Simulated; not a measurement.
**Mg2Si, first-principles data**

Mg$_{2}$Si:
```cif
data_Mg8Si4
_chemical_formula_sum 'Mg8 Si4'
_space_group_name_H-M_alt 'Fm-3m'
_space_group_IT_number 225
_space_group_name_Hall '-F 4 2 3'
_cell_length_a 6.33964
_cell_length_b 6.33964
_cell_length_c 6.33964
_cell_angle_alpha 90.000
_cell_angle_beta 90.000
_cell_angle_gamma 90.000
loop_
_atom_site_label
_atom_site_type_symbol
_atom_site_symmetry_multiplicity
_atom_site_Wyckoff_symbol
_atom_site_fract_x
_atom_site_fract_y
_atom_site_fract_z
_atom_site_occupancy
Mg1 Mg 8 c 0.25000 0.25000 0.25000 1
Si1 Si 4 a 0.00000 0.00000 0.00000 1
```
(The calculation used a cell of 3 atoms; values per cell refer to that cell.)

Space group Fm-3m (No. 225), fluorite or antifluorite type; conventional cell a = 6.3396 Å, b = 6.3396 Å, c = 6.3396 Å, α = 90.00°, β = 90.00°, γ = 90.00°.

Method: r²SCAN in a plane-wave PAW code. Geometry: relaxed at this level of theory. Other levels are named where they apply.

**Cell and energy**

| Property | Value |
|---|---|
| Volume per atom | 21.23 Å³ |
| Density | 2.00 g/cm³ |
| Formation energy from the elements (no fitted shifts) | -0.20 eV/atom |

**Electronic structure**

| Item | Result |
|---|---|
| Band gap | 0.45 eV (indirect) |
| Valence-band maximum | at Γ |
| Conduction-band minimum | at X (3 equivalent valleys) |
| Smallest direct gap on the standard path | 2.48 eV |

Measured values beside these (the calculation is for a static lattice, so differences also hold thermal and zero-point effects unless the basis says static lattice):

| quantity | measured | r²SCAN | basis and source |
|---|---|---|---|
| gap (eV) | 0.77 | 0.45 | indirect, Γ–X; temperature not stated; as given in Byungki Ryu, Sungjin Park, Eun-Ae Choi et al., Journal of the Korean Physical Society (2019), arXiv:1905.06140 |
| ΔH_f (eV/atom) | -0.27 | -0.20 | room temperature; 298 K; as given in Amanda Wang, Ryan Kingsbury, Matthew McDermott et al., Scientific Reports (2021), doi:10.1038/s41598-021-94550-5 |

The cell was relaxed with r²SCAN under the symmetry of its start. The references are the lowest solids computed at this level, not always the standard phases.

Potentials: the earlier of the program's two PAW sets. The files were generated under PBE; for other functionals the program regenerates the frozen cores, and for LDA and PBEsol the local potential too.
